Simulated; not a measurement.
Problem. BN (wurtzite, space group No. 186) is relaxed with PBEsol (plane waves, PAW). What lattice parameters of the conventional cell result?

Solution. a = 2.541 Å, c = 4.203 Å.

Problem. Is it a metal or does it have a gap at this level?

Solution. A gap of 4.96 eV, indirect.

Measured, for comparison: a (Å) 2.550 [temperature not stated; as given in K. Doll, J. C. Schön, M. Jansen, Physical Review B (2008), arXiv:0810.5476] against 2.541; c (Å) 4.200 [temperature not stated; as given in K. Doll, J. C. Schön, M. Jansen, Physical Review B (2008), arXiv:0810.5476] against 4.203. The calculation is for a static lattice.

Space group P6_3mc (wurtzite). The cell was relaxed with PBEsol under the symmetry of its start.

Potentials: the later of the program's two PAW sets.
